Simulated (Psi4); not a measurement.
# UM06-L/cc-pVTZ run of NO2 (nitrogen dioxide), part 2 of 2

Psi4 1.11. Earlier steps stand in the parts before.

## Step 3: The quartet

Contents of job.json:

```json
{
  "schema_name": "qcschema_input",
  "schema_version": 1,
  "molecule": {
    "schema_name": "qcschema_molecule",
    "schema_version": 2,
    "symbols": ["O", "N", "O"],
    "geometry": [0.39638895, -2.04504271, 0.00117163, -0.50166559, -0.0172154, -0.27569214, 0.10523885, 2.06225812, 0.27452051],
    "molecular_charge": 0,
    "molecular_multiplicity": 4,
    "fix_symmetry": "c1"
  },
  "driver": "gradient",
  "model": {
    "method": "m06-l",
    "basis": "cc-pVTZ"
  },
  "keywords": {
    "reference": "uks",
    "puream": true,
    "e_convergence": 1e-09,
    "d_convergence": 1e-08,
    "scf_type": "pk",
    "dft_radial_points": 99,
    "dft_spherical_points": 590,
    "maxiter": 100,
    "scf_properties": ["WIBERG_LOWDIN_INDICES", "QUADRUPOLE", "LOWDIN_CHARGES"]
  }
}
```

The run is started by

```sh
$ psi4 --qcschema job.json -n 1 --memory 2200MB
```

stdout:

```text
Psi4 1.11 release

gradient() will perform analytic gradient computation.

   => Loading Basis Set <=

    Name: CC-PVTZ
    Role: ORBITAL
    Keyword: BASIS

         ---------------------------------------------------------
                                   SCF
                              UKS Reference
                        1 Threads,   2098 MiB Core
         ---------------------------------------------------------

  ==> Geometry <==

    Molecular point group: c1
    Full point group: Cs

    Geometry (in Bohr), charge = 0, multiplicity = 4:

       Center              X                  Y                   Z               Mass
    ------------   -----------------  -----------------  -----------------  -----------------
         O            0.323697396032    -2.054499410980     0.000000000000    15.994914619570
         N           -0.597205282400    -0.018037439818    -0.000000000000    14.003074004430
         O            0.199138140399     2.070290655300     0.000000000000    15.994914619570

  Running in c1 symmetry.

  Rotational constants: A =      8.37623  B =      0.44202  C =      0.41986 [cm^-1]
  Rotational constants: A = 251113.10132  B =  13251.45146  C =  12587.21352 [MHz]
  Nuclear repulsion =   65.620562330016966

  Charge       = 0
  Multiplicity = 4
  Electrons    = 23
  Nalpha       = 13
  Nbeta        = 10

  ==> Algorithm <==

  SCF Algorithm Type is PK.
  DIIS enabled.
  MOM disabled.
  Fractional occupation disabled.
  Guess Type is SAD.
  Energy threshold   = 1.00e-09
  Density threshold  = 1.00e-08
  Integral threshold = 1.00e-12

  ==> Primary Basis <==

  Basis Set: CC-PVTZ
    Blend: CC-PVTZ
    Number of shells: 30
    Number of basis functions: 90
    Number of Cartesian functions: 105
    Spherical Harmonics?: true
    Max angular momentum: 3

  ==> DFT Potential <==

   => LibXC <=

    Version 7.1.2

   => Composite Functional: M06-L <=

    M06-L Meta-GGA XC Functional

    Deriv               =              1
    GGA                 =           TRUE
    Meta                =           TRUE

    Exchange Hybrid     =          FALSE
    MP2 Hybrid          =          FALSE

   => Exchange Functionals <=

    1.0000   XC_MGGA_X_M06_L

   => Correlation Functionals <=

    1.0000   XC_MGGA_C_M06_L

   => LibXC Density Thresholds  <==

    XC_MGGA_C_M06_L:  1.00E-12
    XC_MGGA_X_M06_L:  1.00E-15

   => Molecular Quadrature <=

    Radial Scheme          =       TREUTLER
    Pruning Scheme         =           NONE
    Nuclear Scheme         =       TREUTLER

    Blocking Scheme        =         OCTREE
    BS radius alpha        =              1
    Pruning alpha          =              1
    Radial Points          =             99
    Spherical Points       =            590
    Total Points           =         165702
    Total Blocks           =           1302
    Max Points             =            256
    Max Functions          =             90
    Weights Tolerance      =       1.00E-15

  ==> Integral Setup <==

  Using in-core PK algorithm.
   Calculation information:
      Number of atoms:                   3
      Number of AO shells:              30
      Number of primitives:             78
      Number of atomic orbitals:       105
      Number of basis functions:        90

      Integral cutoff                 1.00e-12
      Number of threads:                 1

  Performing in-core PK
  Using 16773120 doubles for integral storage.
  We computed 108255 shell quartets total.
  Whereas there are 108345 unique shell quartets.

  ==> DiskJK: Disk-Based J/K Matrices <==

    J tasked:                  Yes
    K tasked:                   No
    wK tasked:                  No
    Memory [MiB]:              608
    Schwarz Cutoff:          1E-12

  Cached 100.0% of DFT collocation blocks in 0.942 [GiB].

  Minimum eigenvalue in the overlap matrix is 2.3291767366E-03.
  Reciprocal condition number of the overlap matrix is 5.2138241688E-04.
    Using symmetric orthogonalization.

  ==> Pre-Iterations <==

  SCF Guess: Superposition of Atomic Densities via on-the-fly atomic UHF (no occupation information).

   -------------------------
    Irrep   Nso     Nmo
   -------------------------
     A         90      90
   -------------------------
    Total      90      90
   -------------------------

  ==> Iterations <==

                        Total Energy        Delta E     RMS |[F,P]|

   @UKS iter SAD:  -204.94736295617241   -2.04947e+02   0.00000e+00
   @UKS iter   1:  -204.91283682967355    3.45261e-02   3.83822e-03 DIIS/ADIIS
   @UKS iter   2:  -204.93622794679038   -2.33911e-02   2.78526e-03 DIIS/ADIIS
   @UKS iter   3:  -204.95680182481172   -2.05739e-02   4.86883e-04 DIIS/ADIIS
   @UKS iter   4:  -204.95699811592493   -1.96291e-04   4.49382e-04 DIIS/ADIIS
   @UKS iter   5:  -204.95753818384665   -5.40068e-04   7.56668e-05 DIIS
   @UKS iter   6:  -204.95755335763073   -1.51738e-05   1.01980e-05 DIIS
   @UKS iter   7:  -204.95755365003558   -2.92405e-07   3.42882e-06 DIIS
   @UKS iter   8:  -204.95755365540904   -5.37347e-09   3.02312e-06 DIIS
   @UKS iter   9:  -204.95755368208387   -2.66748e-08   1.01192e-06 DIIS
   @UKS iter  10:  -204.95755368559557   -3.51170e-09   6.48440e-08 DIIS
   @UKS iter  11:  -204.95755368562021   -2.46416e-11   1.30747e-08 DIIS
   @UKS iter  12:  -204.95755368562075   -5.40012e-13   2.11478e-09 DIIS
  Energy and wave function converged.

  ==> Post-Iterations <==

   Electrons on quadrature grid:
      Nalpha   =   12.9999999941 ; deviation = -5.920e-09
      Nbeta    =    9.9999999799 ; deviation = -2.010e-08
      Ntotal   =   22.9999999740 ; deviation = -2.602e-08

   @Spin Contamination Metric:   1.267054977E-02
   @S^2 Expected:                3.750000000E+00
   @S^2 Observed:                3.762670550E+00
   @S   Expected:                1.500000000E+00
   @S   Observed:                1.500000000E+00

    Orbital Energies [Eh]
    ---------------------

    Alpha Occupied:

       1A    -19.100518     2A    -19.100516     3A    -14.317305
       4A     -1.270267     5A     -1.136913     6A     -0.661129
       7A     -0.557667     8A     -0.552657     9A     -0.540793
      10A     -0.404413    11A     -0.377187    12A     -0.247834
      13A     -0.126673

    Alpha Virtual:

      14A      0.173912    15A      0.311517    16A      0.395844
      17A      0.425542    18A      0.431849    19A      0.492359
      20A      0.537394    21A      0.574116    22A      0.583124
      23A      0.612969    24A      0.634341    25A      0.634635
      26A      0.896605    27A      0.913097    28A      1.073334
      29A      1.249875    30A      1.271888    31A      1.303669
      32A      1.409122    33A      1.463447    34A      1.538830
      35A      1.549550    36A      1.720130    37A      1.956820
      38A      2.040900    39A      2.168825    40A      2.196772
      41A      2.202840    42A      2.360751    43A      2.885637
      44A      2.936241    45A      3.264253    46A      3.593974
      47A      3.616624    48A      3.632917    49A      3.735007
      50A      3.768425    51A      3.774474    52A      3.869970
      53A      3.944809    54A      3.963593    55A      4.214091
      56A      4.315890    57A      4.347877    58A      4.412778
      59A      4.505650    60A      4.556446    61A      4.652249
      62A      4.684976    63A      5.095934    64A      5.107298
      65A      5.114920    66A      5.135738    67A      5.142730
      68A      5.476434    69A      5.542894    70A      5.582255
      71A      5.621781    72A      5.999578    73A      6.172645
      74A      6.183535    75A      6.234398    76A      6.245008
      77A      6.400259    78A      6.465326    79A      6.579111
      80A      6.580979    81A      6.617582    82A      6.931697
      83A      6.968451    84A      6.978219    85A      7.184980
      86A      7.342992    87A      7.683029    88A      7.744423
      89A     12.212265    90A     13.825215

    Beta Occupied:

       1A    -19.072892     2A    -19.072888     3A    -14.293197
       4A     -1.195886     5A     -1.054003     6A     -0.580350
       7A     -0.495148     8A     -0.470056     9A     -0.455865
      10A     -0.317838

    Beta Virtual:

      11A     -0.272200    12A     -0.118576    13A     -0.020853
      14A      0.225552    15A      0.323215    16A      0.413633
      17A      0.445068    18A      0.452528    19A      0.505657
      20A      0.554249    21A      0.591440    22A      0.608449
      23A      0.643595    24A      0.662487    25A      0.672288
      26A      0.950067    27A      0.963515    28A      1.108613
      29A      1.291156    30A      1.305340    31A      1.359700
      32A      1.465986    33A      1.521641    34A      1.602200
      35A      1.605430    36A      1.792109    37A      2.000906
      38A      2.089582    39A      2.208022    40A      2.247650
      41A      2.248648    42A      2.424734    43A      2.974074
      44A      3.015348    45A      3.282529    46A      3.642567
      47A      3.685990    48A      3.706884    49A      3.813547
      50A      3.844823    51A      3.861382    52A      3.943611
      53A      3.996059    54A      4.028479    55A      4.297590
      56A      4.378038    57A      4.427741    58A      4.499502
      59A      4.602332    60A      4.630391    61A      4.702881
      62A      4.768640    63A      5.156971    64A      5.197285
      65A      5.208557    66A      5.236602    67A      5.243373
      68A      5.559567    69A      5.614715    70A      5.658884
      71A      5.711953    72A      6.075591    73A      6.261837
      74A      6.302257    75A      6.323980    76A      6.368823
      77A      6.461195    78A      6.527135    79A      6.613052
      80A      6.648566    81A      6.686347    82A      6.995774
      83A      7.020043    84A      7.028698    85A      7.242570
      86A      7.381531    87A      7.745602    88A      7.794776
      89A     12.258993    90A     13.863592

    Final Occupation by Irrep:
              A
    DOCC [    10 ]
    SOCC [     3 ]
    NA   [    13 ]
    NB   [    10 ]

  @UKS Final Energy:  -204.95755368562075

   => Energetics <=

    Nuclear Repulsion Energy =             65.6205623300169663
    One-Electron Energy =                -410.1574369739187205
    Two-Electron Energy =                 163.6368934733922913
    DFT Exchange-Correlation Energy =     -24.0575725151113105
    Empirical Dispersion Energy =           0.0000000000000000
    VV10 Nonlocal Energy =                  0.0000000000000000
    Total Energy =                       -204.9575536856207520

  UHF NO Occupations:
  HONO-2 :   11  A 1.0000000
  HONO-1 :   12  A 1.0000000
  HONO-0 :   13  A 1.0000000
  LUNO+0 :   14  A 0.0025864
  LUNO+1 :   15  A 0.0012407
  LUNO+2 :   16  A 0.0007469
  LUNO+3 :   17  A 0.0007040

Computation Completed

Properties will be evaluated at   0.000000,   0.000000,   0.000000 [a0]

Properties computed using the SCF density matrix

 Multipole Moments:

 ------------------------------------------------------------------------------------
     Multipole            Electronic (a.u.)      Nuclear  (a.u.)        Total (a.u.)
 ------------------------------------------------------------------------------------

 L = 1.  Multiply by 2.5417464519 to convert [e a0] to [Debye]
 Dipole X            :         -0.0294943            0.0022473           -0.0272470
 Dipole Y            :         -0.0008879            0.0000679           -0.0008201
 Dipole Z            :          0.0000000            0.0000000            0.0000000
 Magnitude           :                                                    0.0272593

 L = 2.  Multiply by 1.3450342976 to convert [e a0^2] to [Debye ang]
 Quadrupole XX       :        -14.6635518            3.6520671          -11.0114847
 Quadrupole XY       :          1.9832051           -1.9466938            0.0365112
 Quadrupole XZ       :          0.0000000            0.0000000            0.0000000
 Quadrupole YY       :        -80.2782900           68.0588473          -12.2194427
 Quadrupole YZ       :         -0.0000000            0.0000000           -0.0000000
 Quadrupole ZZ       :        -11.4499772            0.0000000          -11.4499772
 Traceless XX        :         20.8003879          -20.2515710            0.5488168
 Traceless YY        :        -44.8143503           44.1552092           -0.6591412
 Traceless ZZ        :         24.0139625          -23.9036381            0.1103244

 ------------------------------------------------------------------------------------
  Lowdin Charges: (a.u.)
   Center  Symbol    Alpha    Beta     Spin     Total
       1     O     4.40279  3.44085  0.96195  0.15636
       2     N     4.19441  3.11831  1.07610 -0.31272
       3     O     4.40280  3.44084  0.96196  0.15636

  Total alpha = 13.00000, Total beta = 10.00000, Total charge = -0.00000

  Wiberg Bond Indices using Orthogonal Lowdin Orbitals:

  Total Bond Index:
  Irrep: 1 Size: 3 x 3

                 1                   2                   3

    1     0.00000000000000     2.42233901593640     0.35786946216953
    2     2.42233901593640     0.00000000000000     2.42231790826157
    3     0.35786946216953     2.42231790826157     0.00000000000000

  Alpha Contribution:
  Irrep: 1 Size: 3 x 3

                 1                   2                   3

    1     0.00000000000000     1.16133470327830     0.08243525513583
    2     1.16133470327830     0.00000000000000     1.16132539289835
    3     0.08243525513583     1.16132539289835     0.00000000000000

  Beta Contribution:
  Irrep: 1 Size: 3 x 3

                 1                   2                   3

    1     0.00000000000000     1.26100431265810     0.27543420703370
    2     1.26100431265810     0.00000000000000     1.26099251536322
    3     0.27543420703370     1.26099251536322     0.00000000000000

  Atomic Valences:

 #  #
 Irrep: 1
      1:    2.780208478105935
      2:    4.844656924197972
      3:    2.780187370431098

	total time  =         19 seconds =       0.32 minutes

         ------------------------------------------------------------
                                   SCF GRAD
         ------------------------------------------------------------

  ==> Geometry <==

    Molecular point group: c1
    Full point group: Cs

    Geometry (in Bohr), charge = 0, multiplicity = 4:

       Center              X                  Y                   Z               Mass
    ------------   -----------------  -----------------  -----------------  -----------------
         O            0.323697396032    -2.054499410980     0.000000000000    15.994914619570
         N           -0.597205282400    -0.018037439818    -0.000000000000    14.003074004430
         O            0.199138140399     2.070290655300     0.000000000000    15.994914619570

  Nuclear repulsion =   65.620562330016966

  ==> Basis Set <==

  Basis Set: CC-PVTZ
    Blend: CC-PVTZ
    Number of shells: 30
    Number of basis functions: 90
    Number of Cartesian functions: 105
    Spherical Harmonics?: true
    Max angular momentum: 3

  ==> DirectJKGrad: Integral-Direct SCF Gradients <==

    Gradient:                    1
    J tasked:                  Yes
    K tasked:                   No
    wK tasked:                  No
    Integrals threads:           1
    Schwarz Cutoff:          1E-12

  ==> DFT Potential <==

   => LibXC <=

    Version 7.1.2

   => Composite Functional: M06-L <=

    M06-L Meta-GGA XC Functional

    Deriv               =              1
    GGA                 =           TRUE
    Meta                =           TRUE

    Exchange Hybrid     =          FALSE
    MP2 Hybrid          =          FALSE

   => Exchange Functionals <=

    1.0000   XC_MGGA_X_M06_L

   => Correlation Functionals <=

    1.0000   XC_MGGA_C_M06_L

   => LibXC Density Thresholds  <==

    XC_MGGA_C_M06_L:  1.00E-12
    XC_MGGA_X_M06_L:  1.00E-15

   => Molecular Quadrature <=

    Radial Scheme          =       TREUTLER
    Pruning Scheme         =           NONE
    Nuclear Scheme         =       TREUTLER

    Blocking Scheme        =         OCTREE
    BS radius alpha        =              1
    Pruning alpha          =              1
    Radial Points          =             99
    Spherical Points       =            590
    Total Points           =         165702
    Total Blocks           =           1302
    Max Points             =            256
    Max Functions          =             90
    Weights Tolerance      =       1.00E-15

  -Total Gradient:
     Atom            X                  Y                   Z
    ------   -----------------  -----------------  -----------------
       1       -0.098054359763     0.128278532625    -0.000000000000
       2        0.188194972970     0.005677926657    -0.000000000000
       3       -0.090132911448    -0.133956226397     0.000000000000

	total time  =          5 seconds =       0.08 minutes

    Psi4 run time: 0:00:24.45
```

The result, in JSON:

```text
{
 "driver": "gradient",
 "model": {
  "method": "m06-l",
  "basis": "cc-pVTZ"
 },
 "success": true,
 "return_result": [-0.09805435976307872, 0.12827853262457595, -6.786433858862354e-14, 0.18819497296976107, 0.005677926656700787, -7.746798530369407e-14, -0.09013291144807004, -0.13395622639681165, 6.688764652412117e-14],
 "properties": {
  "calcinfo_nbasis": 90,
  "calcinfo_nmo": 90,
  "calcinfo_nalpha": 13,
  "calcinfo_nbeta": 10,
  "calcinfo_natom": 3,
  "nuclear_repulsion_energy": 65.62056233001697,
  "return_energy": -204.95755368562075,
  "return_gradient": [-0.09805435976307872, 0.12827853262457595, -6.786433858862354e-14, 0.18819497296976107, 0.005677926656700787, -7.746798530369407e-14, -0.09013291144807004, -0.13395622639681165, 6.688764652412117e-14],
  "scf_one_electron_energy": -410.1574369739187,
  "scf_two_electron_energy": 163.6368934733923,
  "scf_xc_energy": -24.05757251511131,
  "scf_dipole_moment": [-0.027246990107462954, -0.000820069104048568, 4.387386009926754e-16],
  "scf_total_energy": -204.95755368562075,
  "scf_total_gradient": [-0.09805435976307872, 0.12827853262457595, -6.786433858862354e-14, 0.18819497296976107, 0.005677926656700787, -7.746798530369407e-14, -0.09013291144807004, -0.13395622639681165, 6.688764652412117e-14],
  "scf_iterations": 12
 }
}
```

Wall time 26 s (1 thread of AMD EPYC 9R45 (Zen 5), shared host); peak memory 1.3 GiB.

## Step 4: Results

This closing draws on all 2 parts.

At UM06-L/cc-pVTZ:

```
                                        quantity          value
                           doublet: total energy  -205.12998 Eh
                          doublet: dipole moment         0.28 D
     doublet: HOMO energy (highest over α and β)       -6.29 eV
      doublet: LUMO energy (lowest over α and β)       -4.37 eV
                                   doublet: ⟨S²⟩          0.753
               doublet: largest force on an atom     0.922 eV/Å
                           quartet: total energy  -204.95755 Eh
                          quartet: dipole moment         0.07 D
     quartet: HOMO energy (highest over α and β)       -3.45 eV
                                   quartet: ⟨S²⟩          3.763
               quartet: largest force on an atom     9.682 eV/Å
vertical energy of the quartet above the doublet       4.692 eV
```

In words: At this shape the quartet lies 4.69 eV (108 kcal/mol) above the doublet. The largest force (doublet) is 0.92 eV/Å: the shape isn't a stationary point for this species at this level. Mulliken charges (doublet) run from -0.20 on O3 to +0.39 on N2; they depend strongly on the basis. The measured dipole moment is 0.32 D (NIST CCCBDB); the computed value is 0.04 D (12 %) too low.
